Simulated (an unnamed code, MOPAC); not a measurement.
# 1T (CdI2-type) SnS₂, lattice parameter c

Reference value: 5.893 Å (measured, room temperature, not corrected to a static lattice; as tabulated in Lima et al. (2018), arXiv:1803.05430).

```json
[
 {"level (code)": "PM7 semi-empirical Hartree-Fock (MOPAC)", "value (Å)": "6.954", "difference (%)": "+18.0"},
 {"level (code)": "LDA (unnamed code)", "value (Å)": "5.700", "difference (%)": "-3.28"},
 {"level (code)": "PBE (unnamed code)", "value (Å)": "6.983", "difference (%)": "+18.5"},
 {"level (code)": "PBE-D3(BJ) (unnamed code)", "value (Å)": "5.808", "difference (%)": "-1.44"},
 {"level (code)": "HSE06 (unnamed code)", "value (Å)": "6.741", "difference (%)": "+14.4"}
]
```

Leaving aside PM7 semi-empirical Hartree-Fock (MOPAC) (doubt noted below): The reference is not for a static lattice or low temperature, so close values are not ranked against it. Off by more than 1.75 %, or 2.45 % on the side where a correction would as a rule narrow the miss (bounds picked here): PBE (+18.5 %), HSE06 (+14.4 %), LDA (-3.28 %).

The reference isn't brought to a static lattice, while the calculations are for one, so the differences are not the levels' errors alone.  PM7 semi-empirical Hartree-Fock (MOPAC): the cell moved over 20 % in volume from its start. PM7 semi-empirical Hartree-Fock (MOPAC): the method was fitted mainly to molecules. PM7 semi-empirical Hartree-Fock (MOPAC): the run uses a supercell at the zone centre in place of a k mesh. LDA: LDA has no dispersion term either, though it tends to give short spacings of layers, chains or molecules. PBE: for a layered or molecular solid the relaxed cell lies over 5 % above the published volume, where the minimum can be shallow. PBE, HSE06: the cell comes from a level without a dispersion term, which matters for the spacing of layers, chains or molecules. Cutoffs and k meshes differ between the levels. The unnamed code's density-functional and Hartree–Fock values are scalar-relativistic unless marked +SOC, with PAW data made under PBE.

Differences are worked out from the printed values.

The unnamed code is a program for electronic structure.
